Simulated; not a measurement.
# CHSi (quartet): one geometry, many settings at distance C2–H3 = 1.780 Å

What do other methods and options give for CHSi (quartet) at this geometry, and how long do they take?

The runs use an electronic-structure code, Gaussian basis; the settings change from run to run.

18 further runs of the same task are left out: 2 for a mislabelled method, 13 that didn't finish, 3 set aside as unsound or not needed.

### 1 What is computed

The geometry derives from a PBE0/def2-TZVP stationary point (not a proven minimum). One bond is set to the value named and the two fragments are kept rigid.

3 atoms, charge 0, spin multiplicity 4.

Atoms are counted from 1 here; the program's logs count them from 0.

Bond lengths: Si1–C2 1.893 Å.

### 2 NEVPT4(SD)(9,6)/6-31G*

in.yaml reads:

```yaml
crystal:
  periodic: [false, false, false]
  atoms:
    - {symbol: Si, position_ang: [0.000000, 0.021320, 0.629697]}
    - {symbol: C, position_ang: [0.000000, -0.138256, -1.256090]}
    - {symbol: H, position_ang: [0.000000, 1.053392, -2.578352]}
basis:
  gaussian: {orbitals: "6-31G*"}
magnetization: {spin_polarized: false, initial_magnetization: 3}
correlation: {method: fic_nevpt4_sd, electrons: outside_noble_gas, active_space: {window: {electrons: 9, orbitals: 6}}}
scf: {lower_state_search: off}
```

The run is started by

```
$ dft run in.yaml --threads 1 --pin off --events-out ev --progress --plain --max-ram 2393MiB
```

Standard output:

```text
Functional definition: HF
  name "HF"
  cite "Fock, Z. Phys. 61, 126 (1930) doi:10.1007/BF01340294"
  parent pbe
  exchange = exact_x
  correlation = 0
these checks for a lower state are left out or cut short: stability, starts, cluster_reference, orbital_swaps, neighbouring_geometries, increment
343 factors; integrals over basis functions are off by at most 9.6e-4 eV
mean field evaluation 1: about -8898.8688 eV, gradient 7.9e0 eV
mean field evaluation 2: about -8898.8927 eV, gradient 8.0e0 eV
mean field evaluation 4: about -8900.1428 eV, gradient 2.8e0 eV
mean field evaluation 8: about -8900.4063 eV, gradient 1.1e0 eV
mean field evaluation 16: about -8900.4389 eV, gradient 1.1e-5 eV
mean field -8900.43889604 eV, -327.0850964953 hartree, gradient 1.4e-6 eV, S^2 3.750000; 0 other end points of the search recorded, 0 dependent functions left out
reference -8900.43889604 eV, -327.0850964953 hartree; 12, 9 occupied and 24, 27 virtual orbitals, 343 factors
state -8900.44190615 eV, -327.0852071146 hartree
state -8900.44190615 eV, -327.0852071146 hartree; corrected -8905.48544904 eV, -327.2705538973 hartree
Total energy: -8905.48544904 eV, -327.2705538973 hartree
Checks for a lower state left out: stability, starts, cluster_reference, orbital_swaps, neighbouring_geometries, increment
```

It took 0.45 s on 1 thread of Arm Neoverse V2, shared host.

From the report: 10 determinants; active occupations 2.00, 2.00, 2.00, 1.00, 1.00, 1.00.

### 3 MRCISD+Q(relaxed)(9,6)/6-31G*

in.yaml reads:

```yaml
crystal:
  periodic: [false, false, false]
  atoms:
    - {symbol: Si, position_ang: [0.000000, 0.021320, 0.629697]}
    - {symbol: C, position_ang: [0.000000, -0.138256, -1.256090]}
    - {symbol: H, position_ang: [0.000000, 1.053392, -2.578352]}
basis:
  gaussian: {orbitals: "6-31G*", point_charges: [{charge: -1.00, position_ang: [2.663, -0.596, 0.792]}]}
magnetization: {spin_polarized: false, initial_magnetization: 3}
correlation: {method: fic_mrcisd_q_relaxed, electrons: outside_noble_gas, active_space: {window: {electrons: 9, orbitals: 6}, states: [{multiplicity: 4, weights: [1, 0.5, 0.5, 0.5]}], root: 0}}
scf: {lower_state_search: off}
```

Same command.

Standard output:

```text
Functional definition: HF
  name "HF"
  cite "Fock, Z. Phys. 61, 126 (1930) doi:10.1007/BF01340294"
  parent pbe
  exchange = exact_x
  correlation = 0
these checks for a lower state are left out or cut short: stability, starts, cluster_reference, orbital_swaps, neighbouring_geometries, increment
613 factors; integrals over basis functions are off by at most 1.2e-7 eV
mean field evaluation 1: about -8899.4044 eV, gradient 1.1e1 eV
mean field evaluation 2: about -8899.4335 eV, gradient 1.1e1 eV
mean field evaluation 4: about -8901.2893 eV, gradient 3.4e0 eV
mean field evaluation 8: about -8901.5917 eV, gradient 1.1e0 eV
mean field evaluation 16: about -8901.6465 eV, gradient 2.2e-6 eV
mean field -8901.64648994 eV, -327.1294747527 hartree, gradient 2.1e-6 eV, S^2 3.750000; 0 other end points of the search recorded, 0 dependent functions left out
[... 1 line left out ...]
state -8901.33769574 eV, -327.1181267750 hartree
state -8899.17740162 eV, -327.0387374305 hartree
state -8898.50773425 eV, -327.0141276087 hartree
state -8896.70248547 eV, -326.9477859396 hartree
contracted CI cycle   1: correlation 0.00000000 eV, 0.0000000000 hartree, residual 1.63e1 eV
contracted CI cycle   2: correlation -4.61104659 eV, -0.1694528366 hartree, residual 3.38e0 eV
contracted CI cycle   3: correlation -4.89181036 eV, -0.1797707150 hartree, residual 1.43e0 eV
contracted CI cycle   4: correlation -4.93889259 eV, -0.1815009548 hartree, residual 7.02e-1 eV
contracted CI cycle   5: correlation -4.95250924 eV, -0.1820013575 hartree, residual 3.08e-1 eV
contracted CI cycle   6: correlation -4.95471655 eV, -0.1820824749 hartree, residual 1.62e-1 eV
contracted CI cycle   7: correlation -4.95542719 eV, -0.1821085904 hartree, residual 7.98e-2 eV
contracted CI cycle   8: correlation -4.95560125 eV, -0.1821149867 hartree, residual 3.61e-2 eV
contracted CI cycle   9: correlation -4.95563188 eV, -0.1821161127 hartree, residual 1.58e-2 eV
contracted CI cycle  10: correlation -4.95563839 eV, -0.1821163516 hartree, residual 7.05e-3 eV
contracted CI cycle  11: correlation -4.95563964 eV, -0.1821163978 hartree, residual 3.21e-3 eV
contracted CI cycle  12: correlation -4.95563997 eV, -0.1821164098 hartree, residual 1.57e-3 eV
contracted CI cycle  13: correlation -4.95564004 eV, -0.1821164124 hartree, residual 6.99e-4 eV
contracted CI cycle  14: correlation -4.95564005 eV, -0.1821164129 hartree, residual 3.18e-4 eV
state -8901.33769574 eV, -327.1181267750 hartree; corrected -8907.02426942 eV, -327.3271045033 hartree
contracted CI cycle   1: correlation 0.00000000 eV, 0.0000000000 hartree, residual 1.69e1 eV
contracted CI cycle   2: correlation -4.85227885 eV, -0.1783179587 hartree, residual 4.24e0 eV
contracted CI cycle   3: correlation -5.28908195 eV, -0.1943701765 hartree, residual 1.99e0 eV
contracted CI cycle   4: correlation -5.38555742 eV, -0.1979155848 hartree, residual 9.25e-1 eV
contracted CI cycle   5: correlation -5.42042612 eV, -0.1991969857 hartree, residual 6.95e-1 eV
contracted CI cycle   6: correlation -5.43688896 eV, -0.1998019840 hartree, residual 5.26e-1 eV
contracted CI cycle   7: correlation -5.44933208 eV, -0.2002592604 hartree, residual 4.29e-1 eV
contracted CI cycle   8: correlation -5.45816591 eV, -0.2005838974 hartree, residual 4.12e-1 eV
contracted CI cycle   9: correlation -5.46470192 eV, -0.2008240916 hartree, residual 2.84e-1 eV
contracted CI cycle  10: correlation -5.46770904 eV, -0.2009346011 hartree, residual 1.61e-1 eV
contracted CI cycle  11: correlation -5.46845156 eV, -0.2009618880 hartree, residual 7.86e-2 eV
contracted CI cycle  12: correlation -5.46861208 eV, -0.2009677871 hartree, residual 3.56e-2 eV
contracted CI cycle  13: correlation -5.46864978 eV, -0.2009691725 hartree, residual 1.90e-2 eV
contracted CI cycle  14: correlation -5.46866002 eV, -0.2009695489 hartree, residual 9.70e-3 eV
contracted CI cycle  15: correlation -5.46866257 eV, -0.2009696427 hartree, residual 4.70e-3 eV
[... 163 lines left out ...]
contracted CI cycle 105: correlation -5.59783487 eV, -0.2057166370 hartree, residual 1.35e-2 eV
contracted CI cycle 106: correlation -5.59785556 eV, -0.2057173973 hartree, residual 2.75e-2 eV
contracted CI cycle 107: correlation -5.59782994 eV, -0.2057164558 hartree, residual 1.78e-2 eV
contracted CI cycle 108: correlation -5.59783441 eV, -0.2057166204 hartree, residual 4.70e-3 eV
contracted CI cycle 109: correlation -5.59783619 eV, -0.2057166857 hartree, residual 8.30e-3 eV
contracted CI cycle 110: correlation -5.59781818 eV, -0.2057160239 hartree, residual 4.78e-2 eV
contracted CI cycle 111: correlation -5.59783468 eV, -0.2057166303 hartree, residual 5.96e-3 eV
contracted CI cycle 112: correlation -5.59783556 eV, -0.2057166623 hartree, residual 2.45e-3 eV
contracted CI cycle 113: correlation -5.59783629 eV, -0.2057166892 hartree, residual 6.66e-3 eV
contracted CI cycle 114: correlation -5.59783410 eV, -0.2057166088 hartree, residual 7.61e-3 eV
contracted CI cycle 115: correlation -5.59783564 eV, -0.2057166653 hartree, residual 3.34e-3 eV
contracted CI cycle 116: correlation -5.59783590 eV, -0.2057166749 hartree, residual 1.45e-3 eV
contracted CI cycle 117: correlation -5.59783631 eV, -0.2057166902 hartree, residual 5.87e-3 eV
contracted CI cycle 118: correlation -5.59783564 eV, -0.2057166653 hartree, residual 2.26e-3 eV
contracted CI cycle 119: correlation -5.59783590 eV, -0.2057166749 hartree, residual 2.06e-3 eV
contracted CI cycle 120: correlation -5.59783604 eV, -0.2057166802 hartree, residual 1.31e-3 eV
contracted CI cycle 121: correlation -5.59783664 eV, -0.2057167022 hartree, residual 1.10e-2 eV
contracted CI cycle 122: correlation -5.59783590 eV, -0.2057166748 hartree, residual 1.49e-3 eV
contracted CI cycle 123: correlation -5.59783603 eV, -0.2057166799 hartree, residual 1.63e-3 eV
contracted CI cycle 124: correlation -5.59783614 eV, -0.2057166839 hartree, residual 1.21e-3 eV
contracted CI cycle 125: correlation -5.59783967 eV, -0.2057168135 hartree, residual 6.59e-2 eV
contracted CI cycle 126: correlation -5.59783603 eV, -0.2057166798 hartree, residual 1.16e-3 eV
contracted CI cycle 127: correlation -5.59783613 eV, -0.2057166834 hartree, residual 1.65e-3 eV
contracted CI cycle 128: correlation -5.59783629 eV, -0.2057166892 hartree, residual 2.06e-3 eV
contracted CI cycle 129: correlation -5.59783583 eV, -0.2057166723 hartree, residual 4.71e-3 eV
contracted CI cycle 130: correlation -5.59783611 eV, -0.2057166825 hartree, residual 1.16e-3 eV
contracted CI cycle 131: correlation -5.59783628 eV, -0.2057166888 hartree, residual 3.05e-3 eV
contracted CI cycle 132: correlation -5.59783525 eV, -0.2057166512 hartree, residual 6.25e-3 eV
contracted CI cycle 133: correlation -5.59783597 eV, -0.2057166777 hartree, residual 2.64e-3 eV
contracted CI cycle 134: correlation -5.59783618 eV, -0.2057166851 hartree, residual 1.67e-3 eV
contracted CI cycle 135: correlation -5.59783550 eV, -0.2057166603 hartree, residual 7.24e-3 eV
contracted CI cycle 136: correlation -5.59783591 eV, -0.2057166755 hartree, residual 1.13e-3 eV
contracted CI cycle 137: correlation -5.59783601 eV, -0.2057166789 hartree, residual 1.68e-3 eV
contracted CI cycle 138: correlation -5.59783502 eV, -0.2057166426 hartree, residual 1.17e-2 eV
contracted CI cycle 139: correlation -5.59783593 eV, -0.2057166760 hartree, residual 1.57e-3 eV
contracted CI cycle 140: correlation -5.59783598 eV, -0.2057166778 hartree, residual 6.04e-4 eV
contracted CI cycle 141: correlation -5.59783602 eV, -0.2057166795 hartree, residual 1.78e-3 eV
contracted CI cycle 142: correlation -5.59783592 eV, -0.2057166755 hartree, residual 1.36e-3 eV
contracted CI cycle 143: correlation -5.59783598 eV, -0.2057166779 hartree, residual 7.90e-4 eV
contracted CI cycle 144: correlation -5.59783599 eV, -0.2057166785 hartree, residual 3.25e-4 eV
contracted CI cycle 145: correlation -5.59783601 eV, -0.2057166792 hartree, residual 1.39e-3 eV
contracted CI cycle 146: correlation -5.59783598 eV, -0.2057166780 hartree, residual 5.31e-4 eV
contracted CI cycle 147: correlation -5.59783599 eV, -0.2057166784 hartree, residual 3.67e-4 eV
contracted CI cycle 148: correlation -5.59783600 eV, -0.2057166786 hartree, residual 1.70e-4 eV
contracted CI cycle 149: correlation -5.59783602 eV, -0.2057166792 hartree, residual 2.15e-3 eV
contracted CI cycle 150: correlation -5.59783599 eV, -0.2057166785 hartree, residual 2.08e-4 eV
contracted CI cycle 151: correlation -5.59783600 eV, -0.2057166785 hartree, residual 1.98e-4 eV
contracted CI cycle 152: correlation -5.59783600 eV, -0.2057166786 hartree, residual 1.35e-4 eV
state -8896.70248547 eV, -326.9477859396 hartree; corrected -8904.28410198 eV, -327.2264052073 hartree
Total energy: -8907.02426942 eV, -327.3271045033 hartree
Checks for a lower state left out: stability, starts, cluster_reference, orbital_swaps, neighbouring_geometries, increment
```

Wall time 4.9 s (1 thread of Arm Neoverse V2, shared host).

From the report: 20 determinants; active occupations (of the averaged states) 2.00, 1.91, 1.49, 1.27, 1.20, 1.13.

### 4 CCSD on ROHF/6-31G

in.yaml reads:

```yaml
crystal:
  periodic: [false, false, false]
  atoms:
    - {symbol: Si, position_ang: [0.000000, 0.021320, 0.629697]}
    - {symbol: C, position_ang: [0.000000, -0.138256, -1.256090]}
    - {symbol: H, position_ang: [0.000000, 1.053392, -2.578352]}
basis:
  gaussian: {orbitals: 6-31G}
magnetization: {spin_polarized: false, initial_magnetization: 3}
correlation: {method: ccsd, electrons: outside_noble_gas}
```

Launched as before.

Standard output, shortened:

```text
Functional definition: HF
  name "HF"
  cite "Fock, Z. Phys. 61, 126 (1930) doi:10.1007/BF01340294"
  parent pbe
[...]
299 factors; integrals over basis functions are off by at most 1.8e-4 eV
[...]
mean field -8899.77942675 eV, -327.0608614459 hartree, gradient 2.1e-6 eV, S^2 3.750000; 13 other end points of the search recorded, 0 dependent functions left out
[...]
determinant -8899.77942675 eV, -327.0608614459 hartree, with singles and doubles -8903.32173417 eV, -327.1910388424 hartree
determinant -8899.21959942 eV, -327.0402881710 hartree, with singles and doubles -8902.80783402 eV, -327.1721533604 hartree
determinant -8897.86958090 eV, -326.9906759055 hartree, with singles and doubles -8902.06680377 eV, -327.1449210009 hartree
determinant -8896.89733593 eV, -326.9549465619 hartree, with singles and doubles -8901.06071477 eV, -327.1079479122 hartree
determinant -8896.42644923 eV, -326.9376417949 hartree, with singles and doubles -8900.10176403 eV, -327.0727071225 hartree
determinant -8899.77942675 eV, -327.0608614459 hartree, with singles and doubles -8903.33386863 eV, -327.1914847756 hartree
determinant -8899.21959942 eV, -327.0402881710 hartree, with singles and doubles -8902.82156792 eV, -327.1726580720 hartree
6 core orbitals not correlated: weight in the atoms' cores, before any rotation towards them, 1.000 or more for the frozen orbitals, at most 0.000 for the correlated occupied ones
reference -8899.77942675 eV, -327.0608614459 hartree; 6, 3 occupied and 12, 15 virtual orbitals, 299 factors
second order -2.52591185 eV of doubles, -0.02861433 eV of singles
cycle   1  -3.55443849 eV  change    3.4e-6 eV  update   4.4e-6
WARN: the results are in doubt because among natural orbitals full CI differs from the method by -0.103 eV
Total energy: -8903.33386524 eV, -327.1914846511 hartree
In doubt: among natural orbitals full CI differs from the method by -0.103 eV
```

It took 1.1 s on 1 thread of Arm Neoverse V2, shared host.

From the report: correlation -3.5544 eV; T1 0.042; largest double amplitude 0.09. Mind the lines of doubt at the end of the log.

### 5 CCSD(T) on ROHF/6-31G

Changes to in.yaml since step 4:

```diff
@@ -9,2 +9,4 @@
 magnetization: {spin_polarized: false, initial_magnetization: 3}
-correlation: {method: ccsd, electrons: outside_noble_gas}
+correlation: {method: ccsd_t, electrons: all}
+accuracy: high
+output: {forces: true}
```

Launched as before.

Standard output, shortened:

```text
Functional definition: HF
  name "HF"
  cite "Fock, Z. Phys. 61, 126 (1930) doi:10.1007/BF01340294"
  parent pbe
[...]
527 factors; integrals over basis functions are off by at most 3.8e-9 eV
[...]
mean field -8899.77951296 eV, -327.0608646140 hartree, gradient 8.9e-8 eV, S^2 3.750000; 13 other end points of the search recorded, 0 dependent functions left out
[...]
determinant -8899.77951296 eV, -327.0608646140 hartree, with singles and doubles -8903.44505896 eV, -327.1955709448 hartree
determinant -8899.21968532 eV, -327.0402913276 hartree, with singles and doubles -8902.93157803 eV, -327.1767008688 hartree
determinant -8897.86973249 eV, -326.9906814765 hartree, with singles and doubles -8902.18820299 eV, -327.1493823399 hartree
determinant -8896.89744453 eV, -326.9549505527 hartree, with singles and doubles -8901.18288375 eV, -327.1124375393 hartree
[...]
determinant -8899.77951296 eV, -327.0608646140 hartree, with singles and doubles -8903.45697335 eV, -327.1960087906 hartree
determinant -8899.21968532 eV, -327.0402913276 hartree, with singles and doubles -8902.94489504 eV, -327.1771902599 hartree
[...]
reference -8899.77951296 eV, -327.0608646140 hartree; 12, 9 occupied and 12, 15 virtual orbitals, 527 factors
second order -2.65872822 eV of doubles, -0.02909583 eV of singles
cycle   1  -3.67745703 eV  change    3.4e-6 eV  update   4.4e-6
[...]
cycle  19  -3.67745500 eV  change   4.5e-10 eV  update   1.2e-9
perturbative correction -0.13904205 eV, -0.0051097012 hartree
[...]
Total energy: -8903.59601001 eV, -327.2011182936 hartree
Atom 0 at     0.000000     0.021320     0.629697 Å, force    -0.000000     0.339852     1.009072 eV/Å
Atom 1 at     0.000000    -0.138256    -1.256090 Å, force     0.000000     1.279963    -3.209123 eV/Å
Atom 2 at     0.000000     1.053392    -2.578352 Å, force    -0.000000    -1.619816     2.200050 eV/Å
Dipole moment:     0.000000    -0.086454     0.155148 e Å
```

It took 4.6 s on 1 thread of Arm Neoverse V2, shared host.

From the report: correlation -3.8165 eV; T1 0.027; largest double amplitude 0.09.

### 6 CCSDT(Q)/B on ROHF/6-31G

Changes to in.yaml since step 5:

```diff
@@ -7,6 +7,5 @@
 basis:
-  gaussian: {orbitals: 6-31G}
+  gaussian: {orbitals: 6-31G, point_charges: [{charge: -0.50, position_ang: [3.118, -0.141, -0.364]}]}
 magnetization: {spin_polarized: false, initial_magnetization: 3}
-correlation: {method: ccsd_t, electrons: all}
+correlation: {method: ccsdt_q_b, electrons: outside_noble_gas}
 accuracy: high
-output: {forces: true}
```

Launched as before.

Standard output, shortened:

```text
Functional definition: HF
  name "HF"
  cite "Fock, Z. Phys. 61, 126 (1930) doi:10.1007/BF01340294"
  parent pbe
[...]
527 factors; integrals over basis functions are off by at most 3.4e-9 eV
[...]
mean field -8900.03166772 eV, -327.0701311306 hartree, gradient 2.0e-8 eV, S^2 3.750000; 10 other end points of the search recorded, 0 dependent functions left out
[...]
determinant -8900.03166772 eV, -327.0701311306 hartree, with singles and doubles -8903.54371631 eV, -327.1991965356 hartree
determinant -8899.24095030 eV, -327.0410728015 hartree, with singles and doubles -8902.81101241 eV, -327.1722701640 hartree
determinant -8897.14524680 eV, -326.9640571183 hartree, with singles and doubles -8901.29686708 eV, -327.1166263495 hartree
determinant -8896.64865013 eV, -326.9458075272 hartree, with singles and doubles -8899.32757245 eV, -327.0442561065 hartree
6 core orbitals not correlated: weight in the atoms' cores, before any rotation towards them, 1.000 or more for the frozen orbitals, at most 0.000 for the correlated occupied ones
reference -8900.03166772 eV, -327.0701311306 hartree; 6, 3 occupied and 12, 15 virtual orbitals, 527 factors
second order -2.50024694 eV of doubles, -0.02969402 eV of singles
cycle   1  -3.03603554 eV  change   -5.1e-1 eV  update   9.5e-2
[...]
cycle  50  -3.70419929 eV  change   1.5e-10 eV  update  6.7e-10
perturbative correction -0.01312946 eV, -0.0004824988 hartree
Total energy: -8903.74899647 eV, -327.2067404426 hartree
```

Run time: 3.1 s. Hardware: 1 thread of Arm Neoverse V2, shared host.

From the report: correlation -3.7173 eV; T1 0.047; largest double amplitude 0.10.

### 7 CASSCF(9,7)/6-31G

in.yaml reads:

```yaml
crystal:
  periodic: [false, false, false]
  atoms:
    - {symbol: Si, position_ang: [0.000000, 0.021320, 0.629697]}
    - {symbol: C, position_ang: [0.000000, -0.138256, -1.256090]}
    - {symbol: H, position_ang: [0.000000, 1.053392, -2.578352]}
basis:
  gaussian: {orbitals: 6-31G}
magnetization: {spin_polarized: false, initial_magnetization: 3}
correlation: {active_space: {window: {electrons: 9, orbitals: 7}, states: [{multiplicity: 4, weights: [0.5, 1]}]}}
```

Launched as before.

Standard output:

```text
Functional definition: HF
  name "HF"
  cite "Fock, Z. Phys. 61, 126 (1930) doi:10.1007/BF01340294"
  parent pbe
  exchange = exact_x
  correlation = 0
512 factors; integrals over basis functions are off by at most 8.0e-8 eV
mean field evaluation 1: about -8898.2113 eV, gradient 7.5e0 eV
mean field evaluation 2: about -8898.2139 eV, gradient 7.5e0 eV
mean field evaluation 4: about -8899.4708 eV, gradient 2.7e0 eV
mean field evaluation 8: about -8899.7770 eV, gradient 2.9e-1 eV
mean field evaluation 16: about -8895.7568 eV, gradient 6.4e0 eV
mean field evaluation 32: about -8899.2196 eV, gradient 5.5e-2 eV
mean field evaluation 64: about -8897.9678 eV, gradient 7.1e-1 eV
mean field evaluation 96: about -8897.8697 eV, gradient 2.8e-3 eV
mean field -8899.77951293 eV, -327.0608646130 hartree, gradient 2.3e-6 eV, S^2 3.750000; 11 other end points of the search recorded, 0 dependent functions left out
reference -8899.77951293 eV, -327.0608646130 hartree; 12, 9 occupied and 12, 15 virtual orbitals, 512 factors
state -8900.14865424 eV, -327.0744303059 hartree
state -8899.75439734 eV, -327.0599416322 hartree
Total energy: -8899.88581631 eV, -327.0647711901 hartree
```

It took 0.69 s on 1 thread of Arm Neoverse V2, shared host.

From the report: 245 determinants; active occupations (of the averaged states) 2.00, 1.99, 1.90, 1.02, 1.01, 0.66, 0.43.

(Part 1 of 2 ends here.)
